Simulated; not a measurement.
**BH₃+ (doublet): correlated methods under varied settings at distance B1–H3 = 2.599 Å**

What do other methods and options give for BH₃+ (doublet) at this geometry, and how long do they take?

Method: the settings change from run to run; program: unnamed code, Gaussian basis.

20 further runs of the same task are left out: 1 for a mislabelled method, 1 for a known fault of the program, 15 that didn't finish, 3 set aside as unsound or not needed.

**1. What is computed**

The geometry derives from a PBE0/def2-TZVP stationary point (not a proven minimum). One bond is set to the value named and the two fragments are kept rigid.

4 atoms, charge 1, spin multiplicity 2.

Atoms are counted from 1 here; the program's logs count them from 0.

Bond lengths: B1–H2 1.276 Å, B1–H4 1.276 Å. Angles: H2–B1–H4 68.5°.

**2. CCSDT(Q)/cc-pVDZ**

Contents of in.yaml:

```yaml
crystal:
  periodic: [false, false, false]
  atoms:
    - {symbol: B, position_ang: [0.000000, 0.000000, -0.035663]}
    - {symbol: H, position_ang: [0.000000, 0.717784, -1.090409]}
    - {symbol: H, position_ang: [0.000000, 0.000000, 2.563337]}
    - {symbol: H, position_ang: [0.000000, -0.717784, -1.090409]}
basis:
  gaussian: {orbitals: cc-pVDZ}
total_charge: 1
magnetization: {spin_polarized: false, initial_magnetization: 1}
hamiltonian: {xc: {name: B3LYP}}
correlation: {method: ccsdt_q, electrons: outside_noble_gas}
output: {forces: true}
```

Run with:

```bash
$ dft run in.yaml --threads 1 --pin off --events-out ev --progress --plain --max-ram 2393MiB
```

The program printed:

```text
Functional definition: B3LYP
  name "B3LYP"
  cite "Stephens, Devlin, Chabalowski & Frisch, J. Phys. Chem. 98, 11623 (1994) doi:10.1021/j100096a001"
  cite "Becke, Phys. Rev. A 38, 3098 (1988) doi:10.1103/PhysRevA.38.3098"
  cite "Lee, Yang & Parr, Phys. Rev. B 37, 785 (1988) doi:10.1103/PhysRevB.37.785"
  cite "Vosko, Wilk & Nusair, Can. J. Phys. 58, 1200 (1980) doi:10.1139/p80-159"
  parameter a0 = 0.2
  parameter ax = 0.72
  parameter ac = 0.81
  exchange = (1 - a0 - ax)*slater_x + ax*b88_x + a0*exact_x
  correlation = (1 - ac)*vwn_rpa_c + ac*lyp_c
516 factors; integrals over basis functions are off by at most 1.5e-7 eV
mean field evaluation 1: about -702.7310 eV, gradient 1.9e1 eV
mean field evaluation 2: about -702.7299 eV, gradient 1.9e1 eV
mean field evaluation 4: about -705.2584 eV, gradient 8.2e0 eV
mean field evaluation 8: about -705.2584 eV, gradient 8.2e0 eV
mean field evaluation 16: about -707.1751 eV, gradient 1.0e-5 eV
mean field evaluation 32: about -707.2044 eV, gradient 1.8e0 eV
mean field evaluation 64: about -706.9989 eV, gradient 3.8e0 eV
mean field -707.24245190 eV, -25.9906807212 hartree, gradient 4.7e-6 eV, S^2 0.750000; 8 other end points of the search recorded, 0 dependent functions left out
mean field evaluation 96: about -702.5909 eV, gradient 3.6e-4 eV
unrestricted determinant -702.59087875 eV, -25.8197385609 hartree, S^2 1.6294
1 core orbitals not correlated: weight in the atoms' cores, before any rotation towards them, 1.000 or more for the frozen orbitals, at most 0.000 for the correlated occupied ones
reference -700.74003387 eV, -25.7517212660 hartree; 3, 2 occupied and 25, 26 virtual orbitals, 516 factors
second order -2.83611509 eV of doubles, -0.24626819 eV of singles
cycle   1  -3.34956400 eV  change   -6.6e-1 eV  update   1.1e-1
cycle   2  -3.68097892 eV  change   -3.3e-1 eV  update   7.3e-2
cycle   3  -3.85893273 eV  change   -1.8e-1 eV  update   5.8e-2
cycle   4  -4.30232292 eV  change   -4.4e-1 eV  update   4.7e-2
cycle   5  -4.22950481 eV  change    7.3e-2 eV  update   2.1e-2
cycle   6  -4.25134914 eV  change   -2.2e-2 eV  update   2.0e-2
cycle   7  -4.29279361 eV  change   -4.1e-2 eV  update   1.7e-2
cycle   8  -4.34912037 eV  change   -5.6e-2 eV  update   1.3e-2
cycle   9  -4.35251028 eV  change   -3.4e-3 eV  update   7.3e-3
cycle  10  -4.35073579 eV  change    1.8e-3 eV  update   6.1e-3
cycle  11  -4.38008162 eV  change   -2.9e-2 eV  update   5.9e-3
cycle  12  -4.34348225 eV  change    3.7e-2 eV  update   4.6e-3
cycle  13  -4.36029986 eV  change   -1.7e-2 eV  update   5.8e-3
cycle  14  -4.37819912 eV  change   -1.8e-2 eV  update   4.1e-3
cycle  15  -4.38136866 eV  change   -3.2e-3 eV  update   2.1e-3
cycle  16  -4.38423492 eV  change   -2.9e-3 eV  update   1.4e-3
cycle  17  -4.38241462 eV  change    1.8e-3 eV  update   1.0e-3
cycle  18  -4.38278901 eV  change   -3.7e-4 eV  update   8.7e-4
cycle  19  -4.38341886 eV  change   -6.3e-4 eV  update   7.7e-4
cycle  20  -4.38438891 eV  change   -9.7e-4 eV  update   6.2e-4
cycle  21  -4.38489542 eV  change   -5.1e-4 eV  update   2.9e-4
cycle  22  -4.38497011 eV  change   -7.5e-5 eV  update   1.4e-4
cycle  23  -4.38503741 eV  change   -6.7e-5 eV  update   9.3e-5
cycle  24  -4.38505777 eV  change   -2.0e-5 eV  update   7.2e-5
cycle  25  -4.38499864 eV  change    5.9e-5 eV  update   5.1e-5
cycle  26  -4.38497188 eV  change    2.7e-5 eV  update   2.9e-5
cycle  27  -4.38495626 eV  change    1.6e-5 eV  update   1.7e-5
cycle  28  -4.38494853 eV  change    7.7e-6 eV  update   7.0e-6
cycle  29  -4.38494583 eV  change    2.7e-6 eV  update   3.7e-6
cycle  30  -4.38494252 eV  change    3.3e-6 eV  update   1.9e-6
cycle  31  -4.38494173 eV  change    7.9e-7 eV  update   9.4e-7
cycle  32  -4.38494135 eV  change    3.8e-7 eV  update   6.4e-7
cycle  33  -4.38494042 eV  change    9.4e-7 eV  update   3.6e-7
cycle  34  -4.38493995 eV  change    4.7e-7 eV  update   2.1e-7
cycle  35  -4.38494011 eV  change   -1.6e-7 eV  update   1.1e-7
cycle  36  -4.38494005 eV  change    6.0e-8 eV  update   6.2e-8
cycle  37  -4.38493996 eV  change    8.6e-8 eV  update   6.4e-8
perturbative correction -0.00870238 eV, -0.0003198064 hartree
WARN: these amplitudes may be one of several solutions (largest doubles amplitude 0.40, level shift 2.64 eV)
the calculation of the forces begins
WARN: the results are in doubt because the forces break the atoms' symmetry
Total energy: -705.13367621 eV, -25.9131846438 hartree
Atom 0 at     0.000000     0.000000    -0.035663 Å, force     0.000000    -0.002479     2.037130 eV/Å
Atom 1 at     0.000000     0.717784    -1.090409 Å, force    -0.000000     0.237268    -0.369914 eV/Å
Atom 2 at     0.000000     0.000000     2.563337 Å, force     0.000000     0.001000    -1.295855 eV/Å
Atom 3 at     0.000000    -0.717784    -1.090409 Å, force     0.000000    -0.235789    -0.371360 eV/Å
Dipole moment:    -0.000000    -0.000361    -0.282841 e Å
In doubt: the forces break the atoms' symmetry
```

Wall time 25 s (1 thread of Arm Neoverse V2, shared host); peak memory 0.27 GiB.

From the report: correlation -4.3936 eV; T1 0.148; largest double amplitude 0.40. The orbitals are Kohn-Sham ones, so correlation energy and T1 don't compare with those on Hartree-Fock orbitals. Mind the lines of doubt at the end of the log.

**3. CCSDT on UHF/aug-cc-pVDZ**

Contents of in.yaml:

```yaml
crystal:
  periodic: [false, false, false]
  atoms:
    - {symbol: B, position_ang: [0.000000, 0.000000, -0.035663]}
    - {symbol: H, position_ang: [0.000000, 0.717784, -1.090409]}
    - {symbol: H, position_ang: [0.000000, 0.000000, 2.563337]}
    - {symbol: H, position_ang: [0.000000, -0.717784, -1.090409]}
basis:
  gaussian: {orbitals: aug-cc-pVDZ}
total_charge: 1
magnetization: {spin_polarized: true, initial_magnetization: 1}
correlation: {method: ccsdt, electrons: valence}
```

The command is unchanged.

The program printed:

```text
Functional definition: HF
  name "HF"
  cite "Fock, Z. Phys. 61, 126 (1930) doi:10.1007/BF01340294"
  parent pbe
  exchange = exact_x
  correlation = 0
820 factors; integrals over basis functions are off by at most 2.2e-7 eV
mean field evaluation 1: about -698.7629 eV, gradient 1.1e1 eV
mean field evaluation 2: about -698.7620 eV, gradient 1.1e1 eV
mean field evaluation 4: about -701.3751 eV, gradient 2.8e0 eV
mean field evaluation 8: about -701.8485 eV, gradient 1.6e-1 eV
mean field evaluation 16: about -701.8495 eV, gradient 3.1e-3 eV
mean field evaluation 32: about -702.6434 eV, gradient 6.6e-2 eV
mean field evaluation 64: about -703.2181 eV, gradient 1.6e-1 eV
mean field evaluation 96: about -702.6461 eV, gradient 9.2e-7 eV
mean field evaluation 128: about -702.6457 eV, gradient 4.8e0 eV
mean field evaluation 160: about -688.9988 eV, gradient 1.1e-1 eV
mean field evaluation 192: about -701.7083 eV, gradient 1.6e0 eV
mean field evaluation 224: about -697.8746 eV, gradient 7.8e-1 eV
mean field evaluation 256: about -701.3592 eV, gradient 1.5e0 eV
mean field evaluation 288: about -701.7949 eV, gradient 1.1e0 eV
mean field evaluation 320: about -699.7940 eV, gradient 2.5e-2 eV
mean field evaluation 352: about -697.5088 eV, gradient 2.0e-3 eV
mean field evaluation 384: about -701.8495 eV, gradient 6.3e-6 eV
mean field evaluation 416: about -699.6989 eV, gradient 1.7e0 eV
mean field evaluation 448: about -701.8510 eV, gradient 2.3e-2 eV
mean field -703.21899598 eV, -25.8428214432 hartree, gradient 1.3e-6 eV, S^2 1.652317; 16 other end points of the search recorded, 0 dependent functions left out
determinant -703.21899598 eV, -25.8428214432 hartree, with singles and doubles -705.03980031 eV, -25.9097347681 hartree
determinant -702.64613857 eV, -25.8217693218 hartree, with singles and doubles -704.73648114 eV, -25.8985879942 hartree
determinant -702.20724336 eV, -25.8056402202 hartree, with singles and doubles -704.17428034 eV, -25.8779274959 hartree
determinant -701.84945658 eV, -25.7924917986 hartree, with singles and doubles -704.44869069 eV, -25.8880118902 hartree
determinant -699.92512776 eV, -25.7217740187 hartree, with singles and doubles -701.84189914 eV, -25.7922140679 hartree
determinant -699.79398824 eV, -25.7169547303 hartree, with singles and doubles -701.64682438 eV, -25.7850452026 hartree
determinant -699.73277496 eV, -25.7147051837 hartree, with singles and doubles -701.60472784 eV, -25.7834981832 hartree
determinant -703.21899598 eV, -25.8428214432 hartree, with singles and doubles -705.11403584 eV, -25.9124628738 hartree
determinant -702.64613857 eV, -25.8217693218 hartree, with singles and doubles -704.96257629 eV, -25.9068968379 hartree
determinant -701.24854655 eV, -25.7704087623 hartree, with singles and doubles -705.05160116 eV, -25.9101684415 hartree
determinant -701.24854655 eV, -25.7704087623 hartree, with singles and doubles -705.06590552 eV, -25.9106941170 hartree
1 core orbitals not correlated: weight in the atoms' cores, before any rotation towards them, 1.000 or more for the frozen orbitals, at most 0.000 for the correlated occupied ones
reference -703.21899598 eV, -25.8428214432 hartree; 3, 2 occupied and 46, 47 virtual orbitals, 820 factors
second order -1.28108857 eV of doubles, -0.00000000 eV of singles
cycle   1  -1.58529175 eV  change   -3.0e-1 eV  update   5.1e-2
cycle   2  -1.79001509 eV  change   -2.0e-1 eV  update   2.9e-2
cycle   3  -1.82012632 eV  change   -3.0e-2 eV  update   1.6e-2
cycle   4  -1.83373921 eV  change   -1.4e-2 eV  update   1.2e-2
cycle   5  -1.85194477 eV  change   -1.8e-2 eV  update   1.1e-2
cycle   6  -1.89848263 eV  change   -4.7e-2 eV  update   1.0e-2
cycle   7  -1.94751221 eV  change   -4.9e-2 eV  update   8.0e-3
cycle   8  -1.96641518 eV  change   -1.9e-2 eV  update   6.2e-3
cycle   9  -1.97754162 eV  change   -1.1e-2 eV  update   5.5e-3
cycle  10  -1.99772077 eV  change   -2.0e-2 eV  update   5.0e-3
cycle  11  -2.01578527 eV  change   -1.8e-2 eV  update   4.0e-3
cycle  12  -2.02971640 eV  change   -1.4e-2 eV  update   2.5e-3
cycle  13  -2.03111086 eV  change   -1.4e-3 eV  update   1.0e-3
cycle  14  -2.03140858 eV  change   -3.0e-4 eV  update   4.1e-4
cycle  15  -2.03229615 eV  change   -8.9e-4 eV  update   2.2e-4
cycle  16  -2.03212084 eV  change    1.8e-4 eV  update   9.6e-5
cycle  17  -2.03212514 eV  change   -4.3e-6 eV  update   3.2e-5
cycle  18  -2.03209801 eV  change    2.7e-5 eV  update   1.8e-5
cycle  19  -2.03208912 eV  change    8.9e-6 eV  update   1.0e-5
cycle  20  -2.03207915 eV  change    1.0e-5 eV  update   8.1e-6
cycle  21  -2.03207043 eV  change    8.7e-6 eV  update   3.9e-6
cycle  22  -2.03206709 eV  change    3.3e-6 eV  update   1.6e-6
cycle  23  -2.03206443 eV  change    2.7e-6 eV  update   4.7e-7
cycle  24  -2.03206316 eV  change    1.3e-6 eV  update   2.5e-7
cycle  25  -2.03206276 eV  change    4.1e-7 eV  update   1.5e-7
cycle  26  -2.03206267 eV  change    8.6e-8 eV  update   7.7e-8
Total energy: -705.25105865 eV, -25.9174983690 hartree
```

It took 14 s on 1 thread of Arm Neoverse V2, shared host; peak memory 0.25 GiB.

From the report: ⟨S²⟩ of the determinant 1.652 (pure doublet: 0.75); correlation -2.0321 eV; T1 0.097; largest double amplitude 0.30. The determinant is far from a pure spin state, so its energy mixes those of several spin states (harmless only where they are near-degenerate, as at dissociation).

[end of part 1 of 2]
